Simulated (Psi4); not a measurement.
**wB97X/def2-TZVP run of CH4O (SMILES CO)**

What is the energy change on altering one bond length of CH4O at wB97X/def2-TZVP? 

The calculation is run with Psi4 1.11.

**What was measured.**

From NIST CCCBDB, for the gas: dipole moment 1.7 D.

How close the calculation comes is told below.

### 1 The molecule

CH4O: 6 atoms, total charge 0, spin state singlet. SMILES: `CO`. Geometry: relaxed at PBE0-D4/def2-TZVP.

Bond lengths: C1–O2 1.409 Å, C1–H3 1.090 Å, C1–H4 1.097 Å, C1–H5 1.097 Å, O2–H6 0.959 Å. Angles: C1–O2–H6 108.5°, O2–C1–H3 107.0°, O2–C1–H4 112.4°, O2–C1–H5 112.4°, H3–C1–H4 108.1°, H3–C1–H5 108.1°, H4–C1–H5 108.6°.

### 2 The energy at wB97X/def2-TZVP

The input, job.in:

```
memory 1600 MB

molecule mol {
  C     -0.088400    -0.207400    -0.275700
  O     -0.165000     0.316500     1.030100
  H     -0.864700    -0.968400    -0.360900
  H      0.878800    -0.683600    -0.479200
  H     -0.272700     0.554400    -1.043400
  H      0.512100     0.988500     1.129100
  symmetry c1
}

set globals {
  basis                def2-TZVP
  puream               true
  e_convergence        1e-09
  d_convergence        1e-08
  scf_type             pk
  dft_radial_points    99
  dft_spherical_points 590
}

E, wfn = energy("wb97x", return_wfn=True)
oeprop(wfn, "LOWDIN_CHARGES", "QUADRUPOLE", "WIBERG_LOWDIN_INDICES", title="WB97X")
```

The run is started by

```bash
psi4 -i job.in -o job.out -n 1
```

job.out:

```text
[...]
  Running in c1 symmetry.
[...]
  Nuclear repulsion =   40.458002606553038
[...]
  Multiplicity = 1
[...]
  Nalpha       = 9
  Nbeta        = 9
[...]
    Number of basis functions: 86
[...]
   @RKS iter   1:  -115.60747758654452   -4.48805e-01   6.58183e-03 ADIIS/DIIS
[...]
   @RKS iter  11:  -115.73845288200467   -1.42109e-12   2.25984e-09 DIIS
[...]
    Orbital Energies [Eh]
    ---------------------
    Doubly Occupied:
       1A    -19.191227     2A    -10.294335     3A     -1.148808
       4A     -0.808012     5A     -0.622650     6A     -0.552739
       7A     -0.536740     8A     -0.443285     9A     -0.382952
[...]
  @RKS Final Energy:  -115.73845288200467
   => Energetics <=
    Nuclear Repulsion Energy =             40.4580026065530376
    One-Electron Energy =                -237.3037054215001262
    Two-Electron Energy =                  91.8761762979422656
    DFT Exchange-Correlation Energy =     -10.7689263649998388
    Empirical Dispersion Energy =           0.0000000000000000
    VV10 Nonlocal Energy =                  0.0000000000000000
    Total Energy =                       -115.7384528820046654
[...]
 Multipole Moments:
 ------------------------------------------------------------------------------------
     Multipole            Electronic (a.u.)      Nuclear  (a.u.)        Total (a.u.)
 ------------------------------------------------------------------------------------
 L = 1.  Multiply by 2.5417464519 to convert [e a0] to [Debye]
 Dipole X            :         -0.1861674            0.6406786            0.4545112
 Dipole Y            :          0.6028485           -0.3895885            0.2132600
 Dipole Z            :          1.7017073           -2.1569239           -0.4552166
 Magnitude           :                                                    0.6777038
 L = 2.  Multiply by 1.3450342976 to convert [e a0^2] to [Debye ang]
 Quadrupole XX       :        -16.5662544            7.0921657           -9.4740887
 Quadrupole XY       :         -0.2630555            1.3732467            1.1101912
[...]
```

Run time: 9.3 s. Hardware: 1 thread of AMD EPYC 9B45 (Zen 5), shared host; peak memory 0.77 GiB.

### 3 The distorted shape, same level

The input, ch4o.inp:

```
memory 1600 mb

molecule geom {
  C     -0.291520    -0.408990    -0.305399
  O     -0.368120     0.114910     1.000401
  H     -1.067820    -1.169990    -0.390599
  H      0.675680    -0.885190    -0.508899
  H     -0.475820     0.352810    -1.073099
  H      0.512100     0.988500     1.129100
  symmetry c1
}

set basis def2-TZVP
set puream true
set e_convergence 1e-09
set d_convergence 1e-08
set scf_type pk
set dft_radial_points 99
set dft_spherical_points 590

result, w = energy("wb97x", return_wfn=True)
oeprop(w, "MAYER_INDICES", "DIPOLE", "QUADRUPOLE", title="WB97X")
```

The run is started by

```bash
psi4 -i ch4o.inp -o ch4o.out -n 1
```

ch4o.out:

```text
[...]
  Running in c1 symmetry.
[...]
  Nuclear repulsion =   39.232308465703966
[...]
  Multiplicity = 1
[...]
  Nalpha       = 9
  Nbeta        = 9
[...]
    Number of basis functions: 86
[...]
   @RKS iter   1:  -115.53807274553868   -5.32863e-01   6.74350e-03 DIIS/ADIIS
[...]
   @RKS iter  11:  -115.69363641231801   -1.17382e-11   6.30476e-09 DIIS
[...]
    Orbital Energies [Eh]
    ---------------------
    Doubly Occupied:
       1A    -19.209245     2A    -10.292208     3A     -1.114056
       4A     -0.788658     5A     -0.590601     6A     -0.549155
       7A     -0.528969     8A     -0.431218     9A     -0.375779
[...]
  @RKS Final Energy:  -115.69363641231801
   => Energetics <=
    Nuclear Repulsion Energy =             39.2323084657039658
    One-Electron Energy =                -235.0184979561514353
    Two-Electron Energy =                  90.7771286019476236
    DFT Exchange-Correlation Energy =     -10.6845755238181681
    Empirical Dispersion Energy =           0.0000000000000000
    VV10 Nonlocal Energy =                  0.0000000000000000
    Total Energy =                       -115.6936364123180141
[...]
 Multipole Moments:
 ------------------------------------------------------------------------------------
     Multipole            Electronic (a.u.)      Nuclear  (a.u.)        Total (a.u.)
 ------------------------------------------------------------------------------------
 L = 1.  Multiply by 2.5417464519 to convert [e a0] to [Debye]
 Dipole X            :         -0.3176780            0.8070977            0.4894198
 Dipole Y            :          0.4731314           -0.2244229            0.2487084
 Dipole Z            :          1.6843721           -2.1325911           -0.4482190
 Magnitude           :                                                    0.7087227
 L = 2.  Multiply by 1.3450342976 to convert [e a0^2] to [Debye ang]
 Quadrupole XX       :        -17.4765515            8.1163103           -9.3602411
 Quadrupole XY       :         -1.1777328            2.6171963            1.4394635
[...]
```

Wall time 9.3 s (1 thread of AMD EPYC 9B45 (Zen 5), shared host); peak memory 0.77 GiB.

### 4 Outcome

At wB97X/def2-TZVP:

| quantity | value |
| --- | --- |
| first shape: total energy | -115.73845 Eh |
| first shape: dipole moment | 1.72 D |
| first shape: HOMO energy | -10.42 eV |
| first shape: LUMO energy | 3.28 eV |
| first shape: HOMO–LUMO gap | 13.70 eV |
| distorted shape: total energy | -115.69364 Eh |
| distorted shape: dipole moment | 1.80 D |
| distorted shape: HOMO energy | -10.23 eV |
| distorted shape: LUMO energy | 1.76 eV |
| distorted shape: HOMO–LUMO gap | 11.99 eV |
| energy change with the O2–H6 bond stretched from 0.959 to 1.247 Å | 1.220 eV |

**Reading.** With the O2–H6 bond stretched from 0.959 to 1.247 Å the energy rises by 1.22 eV (118 kJ/mol). The first shape isn't relaxed at this level, so the change isn't measured from a minimum. The measured dipole moment is 1.70 D (NIST CCCBDB); the computed value is 0.02 D (1.3 %) too high.
